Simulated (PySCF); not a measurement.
# Reproducing measurements on C2HCl3

**Measured values to compare with.**

From NIST CCCBDB Release 22 (SRD 101), experimental polarizabilities, for the gas: mean polarisability 9.751 Å³.

Wang, Chong, Molecules 2025, 30, 2887 (The role of exchange energy in modeling core-electron binding energies of strongly polar bonds) lists, for the gas: C 1s binding energy of C2 292.29 eV; C 1s binding energy of C3 293.53 eV.

How close the calculation comes is told at the end.

Compound: C₂HCl₃.
Atom-mapped SMILES: `[Cl:1][CH:2]=[C:3]([Cl:4])[Cl:5]` (hydrogens: H6 on C2)

Cartesian coordinates in Å at the PBE0-D3(BJ)/def2-TZVP level; atoms count from 1:
```xyz
6
C2HCl3 angstrom
Cl    -1.0717    0.4960   -1.7893
C     -0.2356   -0.3660   -0.5835
C      0.2537    0.1904    0.5202
Cl     0.1174    1.8449    0.8947
Cl     1.0790   -0.7711    1.6739
H     -0.1173   -1.4248   -0.7641
```

The PySCF runs (gas phase, on this PBE0-D3(BJ)/def2-TZVP geometry; non-relativistic but for the core-level run):

| level | job | basis functions |
| --- | --- | --- |
| CAM-B3LYP/aug-cc-pVTZ | 10 singlets by full TDDFT, 4 Tamm–Dancoff triplets, polarisability | 265 |
| PBE0/aug-cc-pVTZ | 10 singlets by full TDDFT, 4 Tamm–Dancoff triplets, polarisability, dynamic polarisability | 265 |
| wB97X-D/aug-cc-pVTZ | 10 singlets by full TDDFT, 4 Tamm–Dancoff triplets, polarisability, ΔSCF ions | 265 |
| delta-SCF UKS SCAN, pcX-3 on the ionised atom, pcseg-2 elsewhere, spin-free X2C | ΔSCF core ionisation, 8 holes | 241 |

**Comparison with experiment**

**Mean polarisability.** Measured: 9.751 Å³ (NIST CCCBDB Release 22 (SRD 101), experimental polarizabilities).

```
                level  computed (Å³)  computed − measured (Å³)  % (from the printed values)
CAM-B3LYP/aug-cc-pVTZ         10.115                    +0.364                           +4
     PBE0/aug-cc-pVTZ         10.163                    +0.412                           +4
  wB97X-D/aug-cc-pVTZ         10.132                    +0.381                           +4
```

Closest is CAM-B3LYP/aug-cc-pVTZ (+0.364 Å³), furthest PBE0/aug-cc-pVTZ (+0.412 Å³); one molecule doesn't rank methods. All 3 levels lie above the measurement. The computed values are static and purely electronic, with core orbitals frozen in the response (1 au = 0.148185 Å³). The table of measured values doesn't say here whether a value is static or optical, or holds a vibrational part.

**Core binding energies.** Delta-SCF UKS SCAN, pcX-3 on the ionised atom, pcseg-2 elsewhere, spin-free X2C in PySCF 2.14.0.

```json
{"level and atom": "C 1s, C2", "computed (eV)": "292.14", "measured (eV)": "292.29", "computed − measured (eV)": "-0.15"}
{"level and atom": "C 1s, C3", "computed (eV)": "293.50", "measured (eV)": "293.53", "computed − measured (eV)": "-0.03"}
```

Sources, in the order of the opening: Wang, Chong, Molecules 2025, 30, 2887 (The role of exchange energy in modeling core-electron binding energies of strongly polar bonds). Against the first value of each row the mean signed difference is -0.09 eV and the largest in size -0.15 eV. The computed values are vertical, without vibrational structure; measured positions hang on the energy calibration. 

The geometry is computed, not the measured one. Where a level misses, the cause wasn't examined.

Cost: 4 timed runs behind this (inputs of 6 atoms) took 60 s to 1.7 min of wall time each, on 2 threads of AMD EPYC. Among them: TDDFT PBE0/aug-cc-pVTZ, 60 s; TDDFT CAM-B3LYP/aug-cc-pVTZ, 63 s; TDDFT wB97X-D/aug-cc-pVTZ, 1.7 min. Each time covers all that its run computed. The hosts were shared, so the times are rough.
